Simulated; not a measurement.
**AlNH3 (doublet): PBE, r2SCAN, B97M-V, PBE0, B3LYP over vertical spin and charge gaps and displaced geometries, cc-pVDZ**

Aim: run AlNH3 (doublet) with these functionals over vertical spin and charge gaps and displaced geometries, and hold them against the top wave-function level at the same points.

The runs use an electronic-structure code, Gaussian basis; cc-pVDZ, all electrons in the functionals.

The runs, in order: PBE, r2SCAN, B97M-V, PBE0, B3LYP, at charge 0, doublet; charge 0, quartet; charge 1, singlet; charge 1, triplet; displaced geometry v1; displaced geometry v2 (not every functional at every point).

25 further runs of the same task are left out: 4 for a known fault of the program, 8 that didn't finish, 13 set aside as unsound or not needed.

## (1) The geometry

The geometry is a PBE0/def2-TZVP stationary point (not a proven minimum).

5 atoms, charge 0, spin multiplicity 2.

Atoms are counted from 1 here; the program's logs count them from 0.

Bond lengths: Al1–N2 1.744 Å, Al1–H3 1.581 Å, Al1–H4 1.581 Å, N2–H5 1.005 Å. Angles: N2–Al1–H3 117.1°, N2–Al1–H4 117.1°, H3–Al1–H4 125.8°, Al1–N2–H5 180.0°.

No dispersion term is added; B97M-V holds VV10 nonlocal correlation. B3LYP takes the VWN-RPA correlation.

The geometry shown and the zero of energy belong to the point charge 0, doublet. The yardstick, UCCSDT(Q), and other wave-function levels (R restricted, U unrestricted, valence and pair active spaces) come from earlier runs.

## (2) PBE, charge 0, doublet

File in.yaml:

```yaml
crystal:
  periodic: [false, false, false]
  atoms:
    - {symbol: Al, position_ang: [0.000000, 0.000000, 0.585096]}
    - {symbol: N, position_ang: [0.000000, 0.000000, -1.159176]}
    - {symbol: H, position_ang: [0.000000, 1.407264, 1.304973]}
    - {symbol: H, position_ang: [0.000000, -1.407264, 1.304973]}
    - {symbol: H, position_ang: [0.000000, 0.000000, -2.164038]}
basis:
  gaussian: {orbitals: cc-pVDZ}
magnetization: {spin_polarized: true, initial_magnetization: 1}
hamiltonian: {xc: {name: PBE}}
output: {orbitals: {seedname: orbitals}}
```

Launch:

```console
$ dft run in.yaml --threads 1 --pin off --events-out ev --progress --plain --max-ram 2393MiB
```

What it wrote, cut to the lines that bear on the results:

```text
Functional definition: PBE
  name "PBE"
  cite "Perdew, Burke & Ernzerhof, Phys. Rev. Lett. 77, 3865 (1996) doi:10.1103/PhysRevLett.77.3865"
  parent pbe
[...]
625 factors; their error is unknown
[...]
mean field -8127.94376790 eV, -298.6964241522 hartree, gradient 4.9e-6 eV, S^2 0.755955; 4 other end points of the search recorded, 0 dependent functions left out
reference -8127.94380608 eV, -298.6964255553 hartree; 12, 11 occupied and 35, 36 virtual orbitals, 625 factors
Total energy: -8127.94380608 eV, -298.6964255553 hartree
```

Wall time 2.6 s (1 thread of Arm Neoverse V1, shared host).

From the report: ⟨S²⟩ of the determinant 0.756 (pure doublet: 0.75).

## (3) PBE, charge 0, quartet

Changes to in.yaml since step 2:

```diff
@@ -10,3 +10,3 @@
   gaussian: {orbitals: cc-pVDZ}
-magnetization: {spin_polarized: true, initial_magnetization: 1}
+magnetization: {spin_polarized: true, initial_magnetization: 3}
 hamiltonian: {xc: {name: PBE}}
```

Same command.

What it wrote, cut to the lines that bear on the results:

```text
Functional definition: PBE
  name "PBE"
  cite "Perdew, Burke & Ernzerhof, Phys. Rev. Lett. 77, 3865 (1996) doi:10.1103/PhysRevLett.77.3865"
  parent pbe
[...]
625 factors; their error is unknown
[...]
mean field -8123.66766044 eV, -298.5392801015 hartree, gradient 3.5e-5 eV, S^2 3.757020; 10 other end points of the search recorded, 0 dependent functions left out
reference -8123.66770373 eV, -298.5392816925 hartree; 13, 10 occupied and 34, 37 virtual orbitals, 625 factors
Total energy: -8123.66770373 eV, -298.5392816925 hartree
```

It took 6 s on 1 thread of Arm Neoverse V1, shared host.

From the report: ⟨S²⟩ of the determinant 3.757 (pure quartet: 3.75).

From charge 0, doublet: +4.276 eV.

## (4) PBE, charge 1, singlet

Changes to in.yaml since step 3:

```diff
@@ -10,3 +10,4 @@
   gaussian: {orbitals: cc-pVDZ}
-magnetization: {spin_polarized: true, initial_magnetization: 3}
+total_charge: 1
+magnetization: {spin_polarized: true, initial_magnetization: 0}
 hamiltonian: {xc: {name: PBE}}
```

Same command.

What it wrote, cut to the lines that bear on the results:

```text
Functional definition: PBE
  name "PBE"
  cite "Perdew, Burke & Ernzerhof, Phys. Rev. Lett. 77, 3865 (1996) doi:10.1103/PhysRevLett.77.3865"
  parent pbe
[...]
625 factors; their error is unknown
[...]
mean field -8118.21778792 eV, -298.3390009803 hartree, gradient 9.4e-6 eV, S^2 0.826515; 17 other end points of the search recorded, 0 dependent functions left out
reference -8118.21782671 eV, -298.3390024059 hartree; 11, 11 occupied and 36, 36 virtual orbitals, 625 factors
Total energy: -8118.21782671 eV, -298.3390024059 hartree
```

Wall time 13 s (1 thread of Arm Neoverse V1, shared host).

From the report: ⟨S²⟩ of the determinant 0.827 (pure singlet: 0.00). The determinant is far from a pure spin state, so its energy mixes those of several spin states (harmless only where they are near-degenerate, as at dissociation).

From charge 0, doublet: +9.726 eV.

## (5) PBE, charge 1, triplet

Changes to in.yaml since step 4:

```diff
@@ -11,3 +11,3 @@
 total_charge: 1
-magnetization: {spin_polarized: true, initial_magnetization: 0}
+magnetization: {spin_polarized: true, initial_magnetization: 2}
 hamiltonian: {xc: {name: PBE}}
```

The command is unchanged.

What it wrote, cut to the lines that bear on the results:

```text
Functional definition: PBE
  name "PBE"
  cite "Perdew, Burke & Ernzerhof, Phys. Rev. Lett. 77, 3865 (1996) doi:10.1103/PhysRevLett.77.3865"
  parent pbe
[...]
625 factors; their error is unknown
[...]
mean field -8118.49241646 eV, -298.3490933930 hartree, gradient 2.7e-5 eV, S^2 2.008059; 7 other end points of the search recorded, 0 dependent functions left out
reference -8118.49245527 eV, -298.3490948193 hartree; 12, 10 occupied and 35, 37 virtual orbitals, 625 factors
Total energy: -8118.49245527 eV, -298.3490948193 hartree
```

Wall time 4.1 s (1 thread of Arm Neoverse V1, shared host).

From the report: ⟨S²⟩ of the determinant 2.008 (pure triplet: 2.00).

From charge 0, doublet: +9.451 eV.

## (6) PBE, displaced geometry v1

File in.yaml:

```yaml
crystal:
  periodic: [false, false, false]
  atoms:
    - {symbol: Al, position_ang: [0.002705, 0.004678, 0.592153]}
    - {symbol: N, position_ang: [0.001872, -0.011465, -1.163272]}
    - {symbol: H, position_ang: [0.049836, 1.455110, 1.258264]}
    - {symbol: H, position_ang: [-0.052941, -1.422233, 1.288067]}
    - {symbol: H, position_ang: [-0.095325, 0.001211, -2.232434]}
basis:
  gaussian: {orbitals: cc-pVDZ}
magnetization: {spin_polarized: true, initial_magnetization: 1}
hamiltonian: {xc: {name: PBE}}
output: {orbitals: {seedname: orbitals}}
```

Same command.

What it wrote, cut to the lines that bear on the results:

```text
Functional definition: PBE
  name "PBE"
  cite "Perdew, Burke & Ernzerhof, Phys. Rev. Lett. 77, 3865 (1996) doi:10.1103/PhysRevLett.77.3865"
  parent pbe
[...]
625 factors; their error is unknown
[...]
mean field -8127.90191592 eV, -298.6948861204 hartree, gradient 2.2e-5 eV, S^2 0.756351; 3 other end points of the search recorded, 0 dependent functions left out
reference -8127.90195438 eV, -298.6948875336 hartree; 12, 11 occupied and 35, 36 virtual orbitals, 625 factors
Total energy: -8127.90195438 eV, -298.6948875336 hartree
```

It took 1.8 s on 1 thread of Arm Neoverse V1, shared host.

From the report: ⟨S²⟩ of the determinant 0.756 (pure doublet: 0.75).

From charge 0, doublet: +0.042 eV.

## (7) PBE, displaced geometry v2

File in.yaml:

```yaml
crystal:
  periodic: [false, false, false]
  atoms:
    - {symbol: Al, position_ang: [0.057088, 0.001957, 0.582694]}
    - {symbol: N, position_ang: [-0.107786, 0.010331, -1.149985]}
    - {symbol: H, position_ang: [-0.031166, 1.385171, 1.305984]}
    - {symbol: H, position_ang: [0.051943, -1.484626, 1.324198]}
    - {symbol: H, position_ang: [-0.051116, -0.096496, -2.247696]}
basis:
  gaussian: {orbitals: cc-pVDZ}
magnetization: {spin_polarized: true, initial_magnetization: 1}
hamiltonian: {xc: {name: PBE}}
output: {orbitals: {seedname: orbitals}}
```

Same command.

What it wrote, cut to the lines that bear on the results:

```text
Functional definition: PBE
  name "PBE"
  cite "Perdew, Burke & Ernzerhof, Phys. Rev. Lett. 77, 3865 (1996) doi:10.1103/PhysRevLett.77.3865"
  parent pbe
[...]
625 factors; their error is unknown
[...]
mean field -8127.78865351 eV, -298.6907238035 hartree, gradient 2.6e-5 eV, S^2 0.756425; 3 other end points of the search recorded, 0 dependent functions left out
reference -8127.78869225 eV, -298.6907252273 hartree; 12, 11 occupied and 35, 36 virtual orbitals, 625 factors
Total energy: -8127.78869225 eV, -298.6907252273 hartree
```

It took 1.9 s on 1 thread of Arm Neoverse V1, shared host.

From the report: ⟨S²⟩ of the determinant 0.756 (pure doublet: 0.75).

From charge 0, doublet: +0.155 eV.

## (8) r2SCAN, charge 0, doublet

File in.yaml:

```yaml
crystal:
  periodic: [false, false, false]
  atoms:
    - {symbol: Al, position_ang: [0.000000, 0.000000, 0.585096]}
    - {symbol: N, position_ang: [0.000000, 0.000000, -1.159176]}
    - {symbol: H, position_ang: [0.000000, 1.407264, 1.304973]}
    - {symbol: H, position_ang: [0.000000, -1.407264, 1.304973]}
    - {symbol: H, position_ang: [0.000000, 0.000000, -2.164038]}
basis:
  gaussian: {orbitals: cc-pVDZ}
magnetization: {spin_polarized: true, initial_magnetization: 1}
hamiltonian: {xc: {name: r2SCAN}}
output: {forces: true}
```

The command is unchanged.

What it wrote:

```text
Functional definition: r2SCAN
  name "r2SCAN"
  cite "Furness, Kaplan, Ning, Perdew & Sun, J. Phys. Chem. Lett. 11, 8208 (2020) doi:10.1021/acs.jpclett.0c02405"
  cite "Furness, Kaplan, Ning, Perdew & Sun, J. Phys. Chem. Lett. 11, 9248 (2020) doi:10.1021/acs.jpclett.0c03077"
  parent r2scan
  parameter k0 = 0.174
  parameter k1 = 0.065
  parameter a1 = 4.9479
  exchange = r2scan_x(k0 = k0, k1 = k1, a1 = a1)
  correlation = r2scan_c
625 factors; their error is unknown
mean field evaluation 1: about -8121.8296 eV, gradient 4.5e1 eV
mean field evaluation 2: about -8032.9964 eV, gradient 9.4e1 eV
mean field evaluation 4: about -8129.3819 eV, gradient 1.9e1 eV
mean field evaluation 8: about -8132.2511 eV, gradient 9.8e-2 eV
mean field evaluation 16: about -8132.2262 eV, gradient 1.2e-4 eV
mean field -8132.22623349 eV, -298.8538018597 hartree, gradient 3.0e-5 eV, S^2 0.759280; 1 other end points of the search recorded, 0 dependent functions left out
the calculation of the forces begins
reference -8132.22624850 eV, -298.8538024116 hartree; 12, 11 occupied and 35, 36 virtual orbitals, 625 factors
Total energy: -8132.22624850 eV, -298.8538024116 hartree
Atom 0 at     0.000000     0.000000     0.585096 Å, force     0.000000     0.000000     0.428642 eV/Å
Atom 1 at     0.000000     0.000000    -1.159176 Å, force    -0.000000     0.000000    -0.120703 eV/Å
Atom 2 at     0.000000     1.407264     1.304973 Å, force     0.000000     0.102401     0.038835 eV/Å
Atom 3 at     0.000000    -1.407264     1.304973 Å, force    -0.000000    -0.102401     0.038835 eV/Å
Atom 4 at     0.000000     0.000000    -2.164038 Å, force    -0.000000    -0.000000    -0.385608 eV/Å
Dipole moment:     0.000000    -0.000000    -0.191535 e Å
```

It took 3.9 s on 1 thread of Arm Neoverse V1, shared host.

From the report: ⟨S²⟩ of the determinant 0.759 (pure doublet: 0.75).

## (9) r2SCAN, charge 0, quartet

Changes to in.yaml since step 8:

```diff
@@ -10,3 +10,3 @@
   gaussian: {orbitals: cc-pVDZ}
-magnetization: {spin_polarized: true, initial_magnetization: 1}
+magnetization: {spin_polarized: true, initial_magnetization: 3}
 hamiltonian: {xc: {name: r2SCAN}}
```

Same command.

What it wrote:

```text
Functional definition: r2SCAN
  name "r2SCAN"
  cite "Furness, Kaplan, Ning, Perdew & Sun, J. Phys. Chem. Lett. 11, 8208 (2020) doi:10.1021/acs.jpclett.0c02405"
  cite "Furness, Kaplan, Ning, Perdew & Sun, J. Phys. Chem. Lett. 11, 9248 (2020) doi:10.1021/acs.jpclett.0c03077"
  parent r2scan
  parameter k0 = 0.174
  parameter k1 = 0.065
  parameter a1 = 4.9479
  exchange = r2scan_x(k0 = k0, k1 = k1, a1 = a1)
  correlation = r2scan_c
625 factors; their error is unknown
mean field evaluation 1: about -8126.4511 eV, gradient 1.8e1 eV
mean field evaluation 2: about -8124.9245 eV, gradient 2.4e1 eV
mean field evaluation 4: about -8127.8459 eV, gradient 3.0e0 eV
mean field evaluation 8: about -8127.8969 eV, gradient 7.0e-2 eV
mean field evaluation 16: about -8127.8970 eV, gradient 6.3e-5 eV
mean field -8127.89697034 eV, -298.6947043736 hartree, gradient 1.7e-5 eV, S^2 3.765722; 1 other end points of the search recorded, 0 dependent functions left out
the calculation of the forces begins
reference -8127.89698671 eV, -298.6947049750 hartree; 13, 10 occupied and 34, 37 virtual orbitals, 625 factors
Total energy: -8127.89698671 eV, -298.6947049750 hartree
Atom 0 at     0.000000     0.000000     0.585096 Å, force    -0.000000    -0.000000     3.849637 eV/Å
Atom 1 at     0.000000     0.000000    -1.159176 Å, force    -0.000000     0.000000    -3.106018 eV/Å
Atom 2 at     0.000000     1.407264     1.304973 Å, force     0.000000     0.363882     0.009524 eV/Å
Atom 3 at     0.000000    -1.407264     1.304973 Å, force     0.000000    -0.363882     0.009524 eV/Å
Atom 4 at     0.000000     0.000000    -2.164038 Å, force     0.000000    -0.000000    -0.762666 eV/Å
Dipole moment:     0.000000    -0.000000    -0.795546 e Å
```

Run time: 4 s. Hardware: 1 thread of Arm Neoverse V1, shared host.

From the report: ⟨S²⟩ of the determinant 3.766 (pure quartet: 3.75).

From charge 0, doublet: +4.329 eV.

## (10) r2SCAN, charge 1, singlet

Changes to in.yaml since step 9:

```diff
@@ -10,4 +10,4 @@
   gaussian: {orbitals: cc-pVDZ}
-magnetization: {spin_polarized: true, initial_magnetization: 3}
+total_charge: 1
+magnetization: {spin_polarized: true, initial_magnetization: 0}
 hamiltonian: {xc: {name: r2SCAN}}
-output: {forces: true}
```

Launched as before.

What it wrote, cut to the lines that bear on the results:

```text
Functional definition: r2SCAN
  name "r2SCAN"
  cite "Furness, Kaplan, Ning, Perdew & Sun, J. Phys. Chem. Lett. 11, 8208 (2020) doi:10.1021/acs.jpclett.0c02405"
  cite "Furness, Kaplan, Ning, Perdew & Sun, J. Phys. Chem. Lett. 11, 9248 (2020) doi:10.1021/acs.jpclett.0c03077"
  parent r2scan
[...]
625 factors; their error is unknown
[...]
mean field -8122.36677577 eV, -298.4914734717 hartree, gradient 2.8e-6 eV, S^2 0.949504; 15 other end points of the search recorded, 0 dependent functions left out
reference -8122.36679015 eV, -298.4914740000 hartree; 11, 11 occupied and 36, 36 virtual orbitals, 625 factors
Total energy: -8122.36679015 eV, -298.4914740000 hartree
```

Wall time 28 s (1 thread of Arm Neoverse V1, shared host).

From the report: ⟨S²⟩ of the determinant 0.950 (pure singlet: 0.00). The determinant is far from a pure spin state, so its energy mixes those of several spin states (harmless only where they are near-degenerate, as at dissociation).

From charge 0, doublet: +9.859 eV.

## (11) r2SCAN, charge 1, triplet

Changes to in.yaml since step 10:

```diff
@@ -11,3 +11,4 @@
 total_charge: 1
-magnetization: {spin_polarized: true, initial_magnetization: 0}
+magnetization: {spin_polarized: true, initial_magnetization: 2}
 hamiltonian: {xc: {name: r2SCAN}}
+output: {forces: true}
```

Launched as before.

What it wrote:

```text
Functional definition: r2SCAN
  name "r2SCAN"
  cite "Furness, Kaplan, Ning, Perdew & Sun, J. Phys. Chem. Lett. 11, 8208 (2020) doi:10.1021/acs.jpclett.0c02405"
  cite "Furness, Kaplan, Ning, Perdew & Sun, J. Phys. Chem. Lett. 11, 9248 (2020) doi:10.1021/acs.jpclett.0c03077"
  parent r2scan
  parameter k0 = 0.174
  parameter k1 = 0.065
  parameter a1 = 4.9479
  exchange = r2scan_x(k0 = k0, k1 = k1, a1 = a1)
  correlation = r2scan_c
625 factors; their error is unknown
mean field evaluation 1: about -8085.2019 eV, gradient 7.7e1 eV
mean field evaluation 2: about -7905.5702 eV, gradient 1.2e2 eV
mean field evaluation 4: about -8104.4365 eV, gradient 4.7e1 eV
mean field evaluation 8: about -8122.7371 eV, gradient 1.8e0 eV
mean field evaluation 16: about -8122.7336 eV, gradient 4.9e-3 eV
mean field evaluation 32: about -8119.8766 eV, gradient 9.9e-2 eV
mean field evaluation 64: about -8122.5363 eV, gradient 1.3e0 eV
mean field -8122.73359032 eV, -298.5049536575 hartree, gradient 6.7e-6 eV, S^2 2.017860; 7 other end points of the search recorded, 0 dependent functions left out
the calculation of the forces begins
reference -8122.73360456 eV, -298.5049541809 hartree; 12, 10 occupied and 35, 37 virtual orbitals, 625 factors
Total energy: -8122.73360456 eV, -298.5049541809 hartree
Atom 0 at     0.000000     0.000000     0.585096 Å, force     0.000000     0.000000     3.188242 eV/Å
Atom 1 at     0.000000     0.000000    -1.159176 Å, force    -0.000000     0.000000    -1.811645 eV/Å
Atom 2 at     0.000000     1.407264     1.304973 Å, force    -0.000000     0.245377    -0.097242 eV/Å
Atom 3 at     0.000000    -1.407264     1.304973 Å, force    -0.000000    -0.245377    -0.097242 eV/Å
Atom 4 at     0.000000     0.000000    -2.164038 Å, force    -0.000000    -0.000000    -1.182113 eV/Å
Dipole moment:     0.000000    -0.000000    -0.298898 e Å
```

Run time: 13 s. Hardware: 1 thread of Arm Neoverse V1, shared host.

From the report: ⟨S²⟩ of the determinant 2.018 (pure triplet: 2.00).

From charge 0, doublet: +9.493 eV.

(Part 1 of 3 ends here.)
